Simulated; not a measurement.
**BH₂− (triplet): inputs that go wrong at angle H2–B1–H3 = 105.2°**

3 inputs are run for BH₂− (triplet) as typed; the log has to tell whether the result can be used and what must change.

Program: an electronic-structure code, Gaussian basis. Level of theory: the settings change from run to run. These are calculated values, not measurements.

19 further runs of the same task are left out: 1 for a mislabelled method, 13 that didn't finish, 5 set aside as unsound or not needed.

### 1 The system

The geometry derives from a PBE0/def2-TZVPD stationary point (not a proven minimum). One angle is set to the value named; bond lengths are kept.

3 atoms, charge -1, spin multiplicity 3.

Atoms are counted from 1 here; the program's logs count them from 0.

Bond lengths: B1–H2 1.209 Å, B1–H3 1.209 Å. Angles: H2–B1–H3 105.2°.

### 2 Try 1

in.yaml

```yaml
crystal:
  periodic: [false, false, false]
  atoms:
    - {symbol: B, position_ang: [0.000000, -0.115417, 0.000000]}
    - {symbol: H, position_ang: [0.000000, 0.618973, -0.960542]}
    - {symbol: H, position_ang: [0.000000, 0.618973, 0.960542]}
basis:
  gaussian: {orbitals: "6-31++G**"}
total_charge: -1
magnetization: {spin_polarized: false, initial_magnetization: 2}
correlation: {method: fic_nevpt4_sd, electrons: outside_noble_gas, active_space: {window: {electrons: 2, orbitals: 3}, states: [{multiplicity: 3, weights: [0.5, 1, 1, 1]}], root: 2}}
```

Launch:

```bash
$ dft run in.yaml --threads 1 --pin off --events-out ev --progress --plain --max-ram 2393MiB
```

Output:

```text
Functional definition: HF
  name "HF"
  cite "Fock, Z. Phys. 61, 126 (1930) doi:10.1007/BF01340294"
  parent pbe
  exchange = exact_x
  correlation = 0
501 factors; integrals over basis functions are off by at most 1.8e-7 eV
mean field evaluation 1: about -697.8079 eV, gradient 1.5e1 eV
mean field evaluation 2: about -697.8103 eV, gradient 1.5e1 eV
mean field evaluation 4: about -700.0550 eV, gradient 1.7e0 eV
mean field evaluation 8: about -700.1028 eV, gradient 1.9e-3 eV
mean field -700.10281651 eV, -25.7283039602 hartree, gradient 8.6e-6 eV, S^2 2.000000; 0 other end points of the search recorded, 0 dependent functions left out
reference -700.10281651 eV, -25.7283039602 hartree; 5, 3 occupied and 26, 28 virtual orbitals, 501 factors
Error: 4 states are sought, and the space of determinants holds 3 states of this symmetry and spin
```

Run time: 0.15 s. Hardware: 1 thread of Arm Neoverse V1, shared host.

Diagnosis: The run stopped with an error. It says: «4 states are sought, and the space of determinants holds 3 states of this symmetry and spin». Cure: ask for fewer states or enlarge the space.

### 3 Try 2

in.yaml

```yaml
crystal:
  periodic: [false, false, false]
  atoms:
    - {symbol: B, position_ang: [0.000000, -0.115417, 0.000000]}
    - {symbol: H, position_ang: [0.000000, 0.618973, -0.960542]}
    - {symbol: H, position_ang: [0.000000, 0.618973, 0.960542]}
basis:
  gaussian: {orbitals: pcseg-2}
total_charge: -1
magnetization: {spin_polarized: false, initial_magnetization: 2}
correlation: {active_space: {window: {electrons: 4, orbitals: 4}, states: [{multiplicity: 3, weights: [1, 1]}], root: 2}}
```

The command is unchanged.

Output:

```text
Error: the active space averages no state 2, counted from zero
```

It took 0.03 s on 1 thread of Arm Neoverse V1, shared host.

**Diagnosis.** The run was refused. The root asked for lies beyond the states averaged. Fix: average more states or name a lower root.

### 4 Try 3

in.yaml

```yaml
crystal:
  periodic: [false, false, false]
  atoms:
    - {symbol: B, position_ang: [0.000000, -0.115417, 0.000000]}
    - {symbol: H, position_ang: [0.000000, 0.618973, -0.960542]}
    - {symbol: H, position_ang: [0.000000, 0.618973, 0.960542]}
basis:
  gaussian: {orbitals: "6-31++G**"}
total_charge: -1
magnetization: {spin_polarized: false, initial_magnetization: 2}
correlation: {active_space: {ras: {orbitals: [2, 2, 26], electrons: 3, max_holes: 2, max_particles: 2}, fixed_orbitals: true}}
output: {forces: true}
```

The command is unchanged.

Output:

```text
Functional definition: HF
  name "HF"
  cite "Fock, Z. Phys. 61, 126 (1930) doi:10.1007/BF01340294"
  parent pbe
  exchange = exact_x
  correlation = 0
281 factors; integrals over basis functions are off by at most 8.6e-4 eV
mean field evaluation 1: about -697.8079 eV, gradient 1.5e1 eV
mean field evaluation 2: about -697.8103 eV, gradient 1.5e1 eV
mean field evaluation 4: about -700.0550 eV, gradient 1.7e0 eV
mean field evaluation 8: about -700.1028 eV, gradient 1.9e-3 eV
mean field -700.10280743 eV, -25.7283036262 hartree, gradient 8.6e-6 eV, S^2 2.000000; 0 other end points of the search recorded, 0 dependent functions left out
reference -700.10280743 eV, -25.7283036262 hartree; 5, 3 occupied and 26, 28 virtual orbitals, 281 factors
Error: 3 electrons in 30 orbitals form no window around the highest filled level of the reference
```

Run time: 0.12 s. Hardware: 1 thread of Arm Neoverse V1, shared host.

**Diagnosis.** The run stopped with an error. The electron count of the restricted space is wrong. Cure: count the correlated electrons again.

### 5 Summary

| try | level | ended | cause | time |
| --- | --- | --- | --- | --- |
| 1 | NEVPT4(SD)(2,3)/6-31++G** | stopped by an error | 4 states are sought, and the space of determinants holds 3 states of this symmetry and spin | 0.15 s |
| 2 | CASSCF(4,4)/pcseg-2 | refused | the root asked for lies beyond the states averaged | 0.03 s |
| 3 | CISD/6-31++G** | stopped by an error | the electron count of the restricted space is wrong | 0.12 s |

2 stopped by an error, 1 refused.
